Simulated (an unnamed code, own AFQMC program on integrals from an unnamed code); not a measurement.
# SiNH3 (singlet): AFQMC on the coupled-cluster ladder at distance Si1–N2 = 1.519 Å, cc-pVDZ, part 2 of 2

unnamed code, Gaussian basis, and an in-house AFQMC program on its integrals; all values are calculated; cc-pVDZ, frozen cores.

### 9 CCSDT(Q) on RHF

File in.yaml:

```yaml
crystal:
  periodic: [false, false, false]
  atoms:
    - {symbol: Si, position_ang: [0.000000, -0.076016, 0.557991]}
    - {symbol: N, position_ang: [0.000000, 0.040137, -0.956561]}
    - {symbol: H, position_ang: [0.000000, 1.439372, 0.783962]}
    - {symbol: H, position_ang: [0.000000, 0.895929, -1.489192]}
    - {symbol: H, position_ang: [0.000000, -0.774934, -1.550053]}
basis:
  gaussian: {orbitals: cc-pVDZ}
magnetization: {spin_polarized: false}
correlation: {method: ccsdt_q, electrons: outside_noble_gas}
```

Command:

```sh
dft run in.yaml --threads 1 --pin off --events-out ev --progress --plain --max-ram 1382MiB
```

The log of the run, shortened:

```text
Functional definition: HF
  name "HF"
  cite "Fock, Z. Phys. 61, 126 (1930) doi:10.1007/BF01340294"
  parent pbe
[...]
913 factors; integrals over basis functions are off by at most 1.8e-7 eV
[...]
mean field -9390.06656289 eV, -345.0785813706 hartree, gradient 1.2e-6 eV, S^2 0.000000; 0 other end points of the search recorded, 0 dependent functions left out
6 core orbitals not correlated: weight in the atoms' cores, before any rotation towards them, 1.000 or more for the frozen orbitals, at most 0.000 for the correlated occupied ones
reference -9390.06656289 eV, -345.0785813706 hartree; 6, 6 occupied and 35, 35 virtual orbitals, 913 factors
second order -7.01770948 eV of doubles, -0.00000000 eV of singles
cycle   1  -7.52080836 eV  change   -5.0e-1 eV  update   8.1e-2
[...]
cycle  14  -8.04016782 eV  change   -1.2e-6 eV  update   2.8e-7
perturbative correction -0.01720256 eV, -0.0006321826 hartree
Total energy: -9398.12393328 eV, -345.3746842708 hartree
```

It took 7.5 s on 1 thread of Arm Neoverse V2, shared host.

From the report: correlation -8.0574 eV; T1 0.014; largest double amplitude 0.08.

### 10 Phaseless AFQMC, CISD trial on RHF

It reads the integrals that the CCSD(T) run on this determinant wrote.

Command:

```sh
afqmc ham --method phaseless --trial cisd --walkers 60 --populations 1 --least-time 40 --time-step 0.005 --steps-per-block 50 --equilibration-blocks 28 --max-blocks 300 --target-error 0.00042 --factor-cut 1e-05 --seed 9856 --release-times 0.24,0.51,0.99,1.62,2.4 --release-step 0.03 --release-every 4 --taylor-order 6
```

The log of the run:

```text
orbitals 41  electrons 6 6  factors 326 of 450
reference energy -345.07857723 Eh
CCSD correlation -0.28744736 Eh in 9 cycles, weight of the determinant in the CISD state 0.8774
energy of the start -345.366025 Eh
 block  time / (1/Eh)  mean weight  energy / Eh
     1     0.250  1.0006  -345.363841
     2     0.500  0.9995  -345.366188
     3     0.750  1.0027  -345.365847
     4     1.000  0.9995  -345.368331
     5     1.250  0.9998  -345.371992
     6     1.500  1.0012  -345.367886
     7     1.750  0.9997  -345.368288
     8     2.000  0.9982  -345.365933
     9     2.250  1.0008  -345.367554
    10     2.500  0.9984  -345.373231
    17     4.250  0.9998  -345.372052
    25     6.250  0.9980  -345.376850
    33     8.250  0.9996  -345.368613
    41    10.250  0.9990  -345.379296
    49    12.250  1.0011  -345.371845
    57    14.250  1.0001  -345.373884
    65    16.250  1.0003  -345.372576
    73    18.250  0.9978  -345.371720
    81    20.250  1.0014  -345.370380
    89    22.250  0.9984  -345.378878
    97    24.250  1.0007  -345.368086
   105    26.250  1.0008  -345.382248
   113    28.250  1.0034  -345.373595
   121    30.250  1.0049  -345.372817
   129    32.250  0.9998  -345.376468
   137    34.250  0.9995  -345.368935
   145    36.250  0.9981  -345.368284
   153    38.250  1.0009  -345.371495
   161    40.250  0.9991  -345.371681
   169    42.250  1.0006  -345.372601
   177    44.250  1.0016  -345.371102
   185    46.250  1.0004  -345.366341
   193    48.250  1.0003  -345.369002
   201    50.250  1.0007  -345.373331
   209    52.250  0.9971  -345.370153
   217    54.250  1.0038  -345.368689
   225    56.250  1.0014  -345.372076
   233    58.250  0.9969  -345.368201
   241    60.250  1.0010  -345.368857
   249    62.250  1.0004  -345.373258
   257    64.250  1.0031  -345.368277
   265    66.250  1.0004  -345.379405
   273    68.250  1.0002  -345.371553
   281    70.250  1.0004  -345.368420
   289    72.250  0.9993  -345.386854
   297    74.250  1.0000  -345.370647
   305    76.250  0.9990  -345.374070
   313    78.250  0.9977  -345.373156
   321    80.250  1.0020  -345.372937
blocks merged  error / Eh  count
     1  0.000305  300
     2  0.000374  150
     4  0.000438  75
     8  0.000476  37
    16  0.000630  18
    32  0.000791  9
released: time / (1/Eh)  energy / Eh  error  mean overlap
  0.24  -345.373314  0.000555  1.0090
  0.51  -345.373442  0.000451  1.0196
  0.99  -345.374350  0.000456  1.0192
  1.62  -345.375253  0.000557  0.9984
  2.40  -345.374237  0.000717  0.9961
energy -345.373569 +/- 0.000630 Eh
```

Hardware: 1 thread of Arm Neoverse V2, shared host.

Energy -9398.0936 ± 0.0171 eV. The run doesn't count as converged. Caveats: constraint bias not in the error; error not settled; error above the target. The error still grows with block length (0.0129 to 0.0215 eV), so the bar may be too small.

### 11 Phaseless AFQMC, single-determinant trial on RHF

It reads the integrals that the CCSD(T) run on this determinant wrote.

Command:

```sh
afqmc ham --method phaseless --trial hf --walkers 120 --populations 1 --least-time 40 --time-step 0.005 --steps-per-block 20 --equilibration-blocks 112 --max-blocks 600 --target-error 0.00126 --factor-cut 1e-05 --seed 5762 --taylor-order 6
```

The log of the run:

```text
orbitals 41  electrons 6 6  factors 326 of 450
reference energy -345.07857723 Eh
CCSD correlation -0.28744736 Eh in 9 cycles, weight of the determinant in the CISD state 0.8774
energy of the start -345.078577 Eh
 block  time / (1/Eh)  mean weight  energy / Eh
     1     0.100  1.0004  -345.150601
     2     0.200  1.0024  -345.207741
     3     0.300  0.9991  -345.247159
     4     0.400  1.0012  -345.269334
     5     0.500  1.0031  -345.276662
     6     0.600  1.0012  -345.295023
     7     0.700  0.9999  -345.308881
     8     0.800  1.0019  -345.338779
     9     0.900  1.0027  -345.323859
    10     1.000  0.9995  -345.310656
    18     1.800  0.9994  -345.381363
    35     3.500  0.9993  -345.338616
    52     5.200  0.9999  -345.408160
    69     6.900  1.0033  -345.358857
    86     8.600  0.9996  -345.385660
   103    10.300  1.0000  -345.383341
   120    12.000  0.9981  -345.363448
   137    13.700  1.0009  -345.369774
   154    15.400  1.0005  -345.374582
   171    17.100  0.9990  -345.381971
   188    18.800  1.0001  -345.389154
   205    20.500  1.0009  -345.413062
   222    22.200  0.9988  -345.358669
   239    23.900  1.0004  -345.377594
   256    25.600  1.0006  -345.384990
   273    27.300  0.9991  -345.364336
   290    29.000  0.9998  -345.400508
   307    30.700  1.0016  -345.354036
   324    32.400  1.0013  -345.385010
   341    34.100  1.0009  -345.376020
   358    35.800  0.9977  -345.360869
   375    37.500  1.0004  -345.373403
   392    39.200  0.9993  -345.365434
   409    40.900  1.0012  -345.381072
   426    42.600  1.0006  -345.360125
   443    44.300  1.0007  -345.349993
   460    46.000  1.0017  -345.355090
   477    47.700  0.9992  -345.385434
   494    49.400  1.0022  -345.409269
   511    51.100  1.0013  -345.410479
   528    52.800  1.0035  -345.383193
   545    54.500  0.9979  -345.381360
   562    56.200  0.9997  -345.373580
   579    57.900  0.9985  -345.334503
   596    59.600  0.9993  -345.378900
   613    61.300  0.9991  -345.377432
   630    63.000  1.0026  -345.407453
   647    64.700  0.9991  -345.371311
   664    66.400  0.9987  -345.414901
   681    68.100  1.0002  -345.399126
   698    69.800  1.0001  -345.369925
blocks merged  error / Eh  count
     1  0.000925  600
     2  0.001210  300
     4  0.001491  150
     8  0.001750  75
    16  0.001890  37
    32  0.001851  18
    64  0.001947  9
energy -345.377027 +/- 0.001890 Eh
```

Energy -9398.1877 ± 0.0514 eV. Caveats: constraint bias not in the error.

### 12 Free-projection AFQMC, CISD trial on RHF

It reads the integrals that the CCSD(T) run on this determinant wrote.

Command:

```sh
afqmc ham --method free --trial cisd --walkers 60 --time-step 0.03 --max-blocks 80 --target-error 0.00042 --factor-cut 1e-05 --seed 9092 --times 0,0.21,0.42,0.81,1.2,1.8,2.4,3 --taylor-order 8
```

The log of the run:

```text
orbitals 41  electrons 6 6  factors 326 of 450
reference energy -345.07857723 Eh
CCSD correlation -0.28744736 Eh in 9 cycles, weight of the determinant in the CISD state 0.8774
repeat  energy at the last time / Eh  error
    10  -345.374748  0.001381
    20  -345.373112  0.001192
    30  -345.373721  0.001138
    40  -345.374221  0.000924
    50  -345.375137  0.000885
    60  -345.374720  0.000827
    70  -345.374862  0.000745
    80  -345.374983  0.000683
time / (1/Eh)  energy / Eh  error  mean overlap
  0.00  -345.366577  0.000509  1.1444
  0.21  -345.370129  0.000356  1.1576
  0.42  -345.371868  0.000369  1.1770
  0.81  -345.373061  0.000425  1.1776
  1.20  -345.374138  0.000467  1.1837
  1.80  -345.374291  0.000472  1.1823
  2.40  -345.374321  0.000602  1.1815
  3.00  -345.374983  0.000683  1.1863
energy -345.374983 +/- 0.000683 Eh
```

Energy -9398.1321 ± 0.0186 eV. Caveats: remainder of the start not in the error; error above the target.

### 13 UHF

in.yaml, as its differences from that of step 9:

```diff
@@ -10,3 +10,4 @@
   gaussian: {orbitals: cc-pVDZ}
-magnetization: {spin_polarized: false}
-correlation: {method: ccsdt_q, electrons: outside_noble_gas}
+magnetization: {spin_polarized: true, initial_magnetization: 0}
+hamiltonian: {xc: hf}
+output: {orbitals: {seedname: orbitals}}
```

Command:

```sh
dft run in.yaml --threads 1 --pin off --events-out ev --progress --plain --max-ram 1382MiB
```

The log of the run:

```text
Functional definition: HF
  name "HF"
  cite "Fock, Z. Phys. 61, 126 (1930) doi:10.1007/BF01340294"
  parent pbe
  exchange = exact_x
  correlation = 0
450 factors; integrals over basis functions are off by at most 1.3e-3 eV
mean field evaluation 1: about -9388.3609 eV, gradient 2.0e1 eV
mean field evaluation 2: about -9388.3634 eV, gradient 2.0e1 eV
mean field evaluation 4: about -9390.0486 eV, gradient 1.5e0 eV
mean field evaluation 8: about -9390.0665 eV, gradient 3.9e-4 eV
mean field evaluation 16: about -9389.9349 eV, gradient 1.0e0 eV
mean field evaluation 32: about -9388.3625 eV, gradient 2.0e1 eV
mean field -9390.06645024 eV, -345.0785772305 hartree, gradient 1.4e-5 eV, S^2 0.000000; 0 other end points of the search recorded, 0 dependent functions left out
reference -9390.06645024 eV, -345.0785772305 hartree; 12, 12 occupied and 35, 35 virtual orbitals, 450 factors
Total energy: -9390.06645024 eV, -345.0785772305 hartree
```

Wall time 0.36 s (1 thread of Arm Neoverse V2, shared host).

From the report: ⟨S²⟩ of the determinant 0.000 (pure singlet: 0.00).

### 14 All levels side by side

On the RHF determinant, counted from CCSDT(Q) (a yardstick, not exact):

| level | energy (eV) | from CCSDT(Q) (kcal/mol) | statistical error (kcal/mol) |
| --- | --- | --- | --- |
| HF | -9390.0665 | +185.81 |  |
| MP2 | -9397.0841 | +23.98 |  |
| CCSD | -9397.8883 | +5.43 |  |
| CCSD(T) | -9398.0888 | +0.81 |  |
| CCSDT(Q) | -9398.1239 | 0.00 |  |
| Phaseless AFQMC, single-determinant trial, step 0.005, 120 walkers | -9398.1877 | -1.47 | 1.19 |
| Free-projection AFQMC, CISD trial, step 0.03, 60 walkers | -9398.1321 | -0.19 | 0.43 |

The functionals' totals stand on their own zeros and serve differences with other points: PBE -9408.850 eV; r2SCAN -9413.218 eV; PBE0 -9409.795 eV; B3LYP -9415.524 eV; wB97M-V -9413.722 eV; B2PLYP -9409.899 eV.

### 15 What came out

What follows sums up all 2 parts.

| quantity | value |
| --- | --- |
| CCSD(T) on RHF from CCSDT(Q) | +0.81 kcal/mol |
| Phaseless AFQMC, single-determinant trial on RHF from CCSDT(Q) | -1.47 ± 1.19 kcal/mol |
| Free-projection AFQMC, CISD trial on RHF from CCSDT(Q) | -0.19 ± 0.43 kcal/mol |

In words: Free projection has no constraint; at the last time it gives -0.19 ± 0.43 kcal/mol. Error bars are statistical and leave out the constraint, the time step and what remains of the start.
